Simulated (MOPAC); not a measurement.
Input file for MOPAC: PM7 on ClF, 2S+1 = 1, a point of a bond scan (R = 1.626 Å).

```
PM7 1SCF PRECISE CHARGE=0 THREADS=1
ClF

F      0.00000000 1     0.00000000 1     0.00000000 1
Cl     0.00000000 1     0.00000000 1     1.62601800 1
```

The log:

```
*******************************************************************************
 **                                                                           **
 **                              MOPAC v23.2.5                                **
 **                                                                           **
 *******************************************************************************
 ** MOPAC's Digital Object Identifier: https://doi.org/10.5281/zenodo.6511958 **
 **                                                                           **
 ** Please cite the open-source release paper for use of this MOPAC version:  **
 ** J. E. Moussa and J. J. P. Stewart (2026)                                  **
 ** MOPAC: An open-source semiempirical molecular orbital program             **
 ** J. Open Source Softw., 11(119), 8025, https://doi.org/10.21105/joss.08025 **
 *******************************************************************************

                              PM7 CALCULATION RESULTS

 *******************************************************************************
 *  PM7        - The PM7 Hamiltonian to be used
 *
 *
 *
 *                 CHARGE ON SYSTEM = 0
 *
 *
 *
 *  PRECISE    - TIGHTER CRITERIA TO BE USED
 *  1SCF       - DO 1 SCF AND THEN STOP
 *  THREADS=1  - MULTI-THREADING NOT USED
 *  T=         - A TIME OF 172800.0 SECONDS REQUESTED
 *  DUMP=N     - RESTART FILE WRITTEN EVERY 7200.0 SECONDS REQUESTED
 *******************************************************************************
PM7 1SCF PRECISE CHARGE=0 THREADS=1
 ClF

   ATOM   CHEMICAL          X               Y               Z
  NUMBER   SYMBOL      (ANGSTROMS)     (ANGSTROMS)     (ANGSTROMS)

     1       F          0.00000000  *   0.00000000  *   0.00000000  *
     2      Cl          0.00000000  *   0.00000000  *   1.62601800  *



          CARTESIAN COORDINATES

    NO.       ATOM           X           Y           Z

     1         F          0.0000      0.0000      0.0000
     2        Cl          0.0000      0.0000      1.6260

 General Reference for PM7:
 "Optimization of Parameters for Semiempirical Methods VI: More Modifications to the
 NDDO Approximations and Re-optimization of Parameters", J. J. P. Stewart, J. Mol. Mod., 1:32, 19 (2013)
 https://link.springer.com/article/10.1007/s00894-012-1667-x

           Empirical Formula: F Cl  =     2 atoms



      MOLECULAR POINT GROUP   :   C*v


      RHF CALCULATION, NO. OF DOUBLY OCCUPIED LEVELS = 7


 -------------------------------------------------------------------------------
 PM7 1SCF PRECISE CHARGE=0 THREADS=1
 ClF



     1SCF WAS SPECIFIED, SO BFGS WAS NOT USED
     SCF FIELD WAS ACHIEVED


                              PM7 CALCULATION
                                                       MOPAC v23.2.5 Linux




          FINAL HEAT OF FORMATION =        -19.87213 KCAL/MOL =     -83.14501 KJ/MOL


          COSMO AREA              =         64.72 SQUARE ANGSTROMS
          COSMO VOLUME            =         46.86 CUBIC ANGSTROMS

          IONIZATION POTENTIAL    =         11.747367 EV
          HOMO LUMO ENERGIES (EV) =        -11.747 -1.055
          NO. OF FILLED LEVELS    =          7
          MOLECULAR WEIGHT        =         54.4514         POINT GROUP:  C*v

          MOLECULAR DIMENSIONS (Angstroms)

            Atom       Atom       Distance
           Cl     2    F     1     1.62602
           Cl     2    F     1     0.00000
            F     1   Cl     2     0.00000


          SCF CALCULATIONS        =          1





   ATOM   CHEMICAL          X               Y               Z
  NUMBER   SYMBOL      (ANGSTROMS)     (ANGSTROMS)     (ANGSTROMS)

     1       F          0.00000000  *   0.00000000  *   0.00000000  *
     2      Cl          0.00000000  *   0.00000000  *   1.62601800  *

                             CARTESIAN COORDINATES

   1    F        0.000000000     0.000000000     0.000000000
   2   Cl        0.000000000     0.000000000     1.626018000


           Empirical Formula: F Cl  =     2 atoms



      MOLECULAR POINT GROUP   :   C*v


                  EIGENVALUES
 -42.18019 -25.54366 -17.46139 -17.46139 -15.62685 -11.74737 -11.74737  -1.05470
  67.73987  67.73987  67.82833  68.09457  68.09457


              NET ATOMIC CHARGES AND DIPOLE CONTRIBUTIONS

  ATOM NO.   TYPE          CHARGE      No. of ELECS.   s-Pop       p-Pop       d-Pop
    1          F          -0.071203        7.0712     1.98595     5.08525
    2         Cl           0.071203        6.9288     1.98643     4.93085     0.01151
 DIPOLE           X         Y         Z       TOTAL
 POINT-CHG.     0.000     0.000     0.556     0.556
 HYBRID         0.000     0.000    -0.376     0.376
 SUM            0.000     0.000     0.180     0.180


          ATOMIC ORBITAL ELECTRON POPULATIONS

     Atom    s        px        py        pz      x^2-y^2     xz        z^2       yz        xy
    1  F   1.98595   1.99783   1.99783   1.08958
    2 Cl   1.98643   2.00000   2.00000   0.93086   0.00000   0.00217   0.00717   0.00217   0.00000

 **********************
 *                    *
 * JOB ENDED NORMALLY *
 *                    *
 **********************




 == MOPAC DONE ==
```

The run finished.

Cost: very roughly 0.020 core-seconds.
